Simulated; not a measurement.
# H2F (doublet): from Hartree-Fock to the top rungs at distance H1–H2 along a hydrogen transfer = 1.001 Å, cc-pVDZ, part 2 of 2

Gaussian basis; cc-pVDZ, core rule «outside noble gas», up to 1 orbitals frozen. The steps go on from the part before.

## 14. CASSCF and MRCISD+Q(relaxed), 9 electrons in 6 orbitals

Input file in.yaml:

```yaml
crystal:
  periodic: [false, false, false]
  atoms:
    - {symbol: H, position_ang: [0.000000, 0.000000, -0.967333]}
    - {symbol: H, position_ang: [0.000000, 0.000000, 0.033667]}
    - {symbol: F, position_ang: [0.000000, 0.000000, 0.933667]}
basis:
  gaussian: {orbitals: cc-pVDZ}
magnetization: {spin_polarized: false, initial_magnetization: 1}
correlation: {method: fic_mrcisd_q_relaxed, electrons: outside_noble_gas, active_space: {window: {electrons: 9, orbitals: 6}, shells: [{species: F, l: s, shell: 2}, {species: F, l: p, shell: 2}, {species: H, l: s, shell: 1}]}}
```

Started as:

```
dft run in.yaml --threads 1 --pin off --events-out ev --progress --plain --max-ram 5632MiB --backend cpu
```

The log of the run, shortened:

```text
Functional definition: HF
  name "HF"
  cite "Fock, Z. Phys. 61, 126 (1930) doi:10.1007/BF01340294"
  parent pbe
[...]
354 factors; integrals over basis functions are off by at most 1.3e-7 eV
[...]
mean field -2734.27491566 eV, -100.4827497925 hartree, gradient 1.4e-6 eV, S^2 0.750000; 0 other end points of the search recorded, 0 dependent functions left out
reference -2734.27491566 eV, -100.4827497925 hartree; 6, 5 occupied and 18, 19 virtual orbitals, 354 factors
state -2734.92671700 eV, -100.5067030498 hartree
contracted CI cycle   1: correlation 0.00000000 eV, 0.0000000000 hartree, residual 2.89e1 eV
contracted CI cycle   2: correlation -4.88020654 eV, -0.1793442824 hartree, residual 5.04e0 eV
contracted CI cycle   3: correlation -5.05862035 eV, -0.1859008692 hartree, residual 1.43e0 eV
contracted CI cycle   4: correlation -5.07624516 eV, -0.1865485689 hartree, residual 4.55e-1 eV
contracted CI cycle   5: correlation -5.07803195 eV, -0.1866142321 hartree, residual 1.44e-1 eV
contracted CI cycle   6: correlation -5.07820413 eV, -0.1866205598 hartree, residual 4.85e-2 eV
contracted CI cycle   7: correlation -5.07822936 eV, -0.1866214868 hartree, residual 1.74e-2 eV
contracted CI cycle   8: correlation -5.07823291 eV, -0.1866216172 hartree, residual 7.74e-3 eV
contracted CI cycle   9: correlation -5.07823349 eV, -0.1866216386 hartree, residual 2.34e-3 eV
contracted CI cycle  10: correlation -5.07823353 eV, -0.1866216402 hartree, residual 6.67e-4 eV
state -2734.92671700 eV, -100.5067030498 hartree; corrected -2740.19084370 eV, -100.7001561378 hartree
Total energy: -2740.19084370 eV, -100.7001561378 hartree
Checks for a lower state left out: starts, orbital_swaps
```

It took 0.52 s on 1 thread of AMD EPYC 7R13, shared host.

From the report: 32 determinants; active occupations 2.00, 2.00, 2.00, 1.98, 1.00, 0.02.

## 15. CASSCF and NEVPT2, 9 electrons in 6 orbitals

Input file in.yaml:

```yaml
crystal:
  periodic: [false, false, false]
  atoms:
    - {symbol: H, position_ang: [0.000000, 0.000000, -0.967333]}
    - {symbol: H, position_ang: [0.000000, 0.000000, 0.033667]}
    - {symbol: F, position_ang: [0.000000, 0.000000, 0.933667]}
basis:
  gaussian: {orbitals: cc-pVDZ}
magnetization: {spin_polarized: false, initial_magnetization: 1}
correlation: {method: sc_nevpt2, electrons: outside_noble_gas, active_space: {window: {electrons: 9, orbitals: 6}, shells: [{species: F, l: s, shell: 2}, {species: F, l: p, shell: 2}, {species: H, l: s, shell: 1}]}}
```

Same command.

The log of the run:

```text
Functional definition: HF
  name "HF"
  cite "Fock, Z. Phys. 61, 126 (1930) doi:10.1007/BF01340294"
  parent pbe
  exchange = exact_x
  correlation = 0
354 factors; integrals over basis functions are off by at most 1.3e-7 eV
mean field evaluation 1: about -2732.9601 eV, gradient 2.2e1 eV
mean field evaluation 2: about -2732.9607 eV, gradient 2.2e1 eV
mean field evaluation 4: about -2734.2437 eV, gradient 2.0e0 eV
mean field evaluation 8: about -2734.2749 eV, gradient 7.5e-5 eV
mean field -2734.27491566 eV, -100.4827497925 hartree, gradient 1.4e-6 eV, S^2 0.750000; 0 other end points of the search recorded, 0 dependent functions left out
reference -2734.27491566 eV, -100.4827497925 hartree; 6, 5 occupied and 18, 19 virtual orbitals, 354 factors
state -2734.92671700 eV, -100.5067030498 hartree
state -2734.92671700 eV, -100.5067030498 hartree; corrected -2739.56264810 eV, -100.6770703753 hartree
Total energy: -2739.56264810 eV, -100.6770703753 hartree
Checks for a lower state left out: starts, orbital_swaps
```

It took 0.15 s on 1 thread of AMD EPYC 7R13, shared host.

From the report: 32 determinants; active occupations 2.00, 2.00, 2.00, 1.98, 1.00, 0.02.

## 16. Full CI

Input file in.yaml:

```yaml
crystal:
  periodic: [false, false, false]
  atoms:
    - {symbol: H, position_ang: [0.000000, 0.000000, -0.967333]}
    - {symbol: H, position_ang: [0.000000, 0.000000, 0.033667]}
    - {symbol: F, position_ang: [0.000000, 0.000000, 0.933667]}
basis:
  gaussian: {orbitals: cc-pVDZ}
magnetization: {spin_polarized: false, initial_magnetization: 1}
correlation: {method: fci, electrons: outside_noble_gas}
```

Started as:

```
dft run in.yaml --threads 2 --pin off --events-out ev --progress --plain --max-ram 16896MiB --backend cuda --devices 0, --max-vram 18GiB
```

The log of the run:

```text
Functional definition: HF
  name "HF"
  cite "Fock, Z. Phys. 61, 126 (1930) doi:10.1007/BF01340294"
  parent pbe
  exchange = exact_x
  correlation = 0
354 factors; integrals over basis functions are off by at most 1.3e-7 eV
mean field evaluation 1: about -2732.9601 eV, gradient 2.2e1 eV
mean field evaluation 2: about -2732.9607 eV, gradient 2.2e1 eV
mean field evaluation 4: about -2734.2437 eV, gradient 2.0e0 eV
mean field evaluation 8: about -2734.2749 eV, gradient 7.5e-5 eV
mean field -2734.27491566 eV, -100.4827497925 hartree, gradient 1.4e-6 eV, S^2 0.750000; 0 other end points of the search recorded, 0 dependent functions left out
mean field evaluation 16: about -2734.2941 eV, gradient 2.0e0 eV
1 core orbitals not correlated: weight in the atoms' cores, before any rotation towards them, 1.000 or more for the frozen orbitals, at most 0.000 for the correlated occupied ones
reference -2734.27491566 eV, -100.4827497925 hartree; 5, 4 occupied and 18, 19 virtual orbitals, 354 factors
state -2740.20232577 eV, -100.7005780960 hartree
Total energy: -2740.20232577 eV, -100.7005780960 hartree
```

It took 7.5 s on 1 × H100 (card shared with other runs) with 2 threads of AMD EPYC 7R13, shared host; peak host memory 0.84 GiB.

From the report: 74,488,220 determinants, symmetry A1.

## 17. Natural occupations

Natural occupations of the FCI state about the gap (report; correlated orbitals 1 to 10): 1.988, 1.978, 1.978, 1.967, 1.001, 0.022, 0.016, 0.016, 0.010, 0.004. The count of effectively unpaired electrons, Σ n²(2 − n)², is 1.01; a single determinant of this spin has 1.

## 18. All levels against the top one

The yardstick is full CI for this spin, exact in this basis with these frozen cores. Rows without a time come out of other runs: HF, MP2 and CCSD of CCSD(T), CCSDT of CCSDT(Q), CASSCF and MRCISD of the multireference runs.

Differences are taken before rounding.

| method | energy from the lowest RHF (meV) | from FCI (meV) | time |
| --- | --- | --- | --- |
| RHF | 0.0 | +5927.4 |  |
| UHF | -61.8 | +5865.7 |  |
| RMP2 | -5676.0 | +251.4 |  |
| UMP2 | -5675.5 | +252.0 |  |
| CISD | -5655.7 | +271.8 | 0.48 s |
| RCCSD | -5849.1 | +78.3 |  |
| UCCSD | -5850.4 | +77.0 |  |
| RCCSD(T) | -5912.6 | +14.8 | 0.46 s |
| UCCSD(T) | -5913.0 | +14.4 | 0.4 s |
| BCCD(T) | -5913.4 | +14.0 | 0.52 s |
| RCCSDT | -5916.9 | +10.6 |  |
| UCCSDT | -5917.0 | +10.5 |  |
| RCCSDT(Q) | -5927.6 | -0.1 | 3.8 s |
| UCCSDT(Q) | -5927.7 | -0.3 | 3.2 s |
| RCCSDTQ | -5927.1 | +0.3 | 17 s (GPU) |
| UCCSDTQ | -5927.2 | +0.3 | 15 s (GPU) |
| CASSCF pair | -614.2 | +5313.2 |  |
| NEVPT2 pair | -5705.4 | +222.1 | 0.22 s |
| MRCISD pair | -5701.7 | +225.8 |  |
| MRCISD+Q pair | -5887.8 | +39.6 | 0.31 s |
| CASSCF valence | -651.8 | +5275.6 |  |
| NEVPT2 valence | -5287.7 | +639.7 | 0.15 s |
| MRCISD valence | -5709.5 | +217.9 |  |
| MRCISD+Q valence | -5892.4 | +35.0 | 0.43 s |
| MRCISD+Q(relaxed) valence | -5915.9 | +11.5 | 0.52 s |
| FCI | -5927.4 | 0 | 7.5 s (GPU) |

Some runs used a GPU and others CPU threads alone; cost is compared among the CPU runs only.

Among the levels timed on like hardware, those that no quicker one beats, quickest first: NEVPT2 valence (0.15 s, +639.7 meV); NEVPT2 pair (0.22 s, +222.1 meV); MRCISD+Q pair (0.31 s, +39.6 meV); UCCSD(T) (0.4 s, +14.4 meV); MRCISD+Q(relaxed) valence (0.52 s, +11.5 meV); UCCSDT(Q) (3.2 s, -0.3 meV); RCCSDT(Q) (3.8 s, -0.1 meV). Runs this short are mostly start-up, so their order is noise.

## 19. Summary of results

What follows sums up all 2 parts.

| quantity | value |
| --- | --- |
| FCI below the RHF energy | -5.9274 eV |
| RMP2 from FCI | +251.4 meV |
| UMP2 from FCI | +252.0 meV |
| RCCSD from FCI | +78.3 meV |
| RCCSD(T) from FCI | +14.8 meV |
| UCCSD(T) from FCI | +14.4 meV |
| RCCSDT(Q) from FCI | -0.1 meV |
| UCCSDT(Q) from FCI | -0.3 meV |
| NEVPT2 pair from FCI | +222.1 meV |
| MRCISD+Q pair from FCI | +39.6 meV |
| NEVPT2 valence from FCI | +639.7 meV |
| levels within 1 kcal/mol (43 meV) | RCCSD(T), UCCSD(T), BCCD(T), RCCSDT, UCCSDT, RCCSDT(Q), UCCSDT(Q), RCCSDTQ, UCCSDTQ, MRCISD+Q pair, MRCISD+Q valence, MRCISD+Q(relaxed) valence |
| T1 diagnostic | 0.016 |
| effectively unpaired electrons | 1.01 |

RCCSD(T) misses by +14.8 meV, 0.2 % of the correlation energy. One determinant dominates. Of the multireference levels listed MRCISD+Q(relaxed) valence comes nearest in total energy (+11.5 meV), which doesn't show that its space is the better one. These misses are within one basis, not against nature; the frozen cores of restricted and unrestricted runs differ, which can shift their rows.
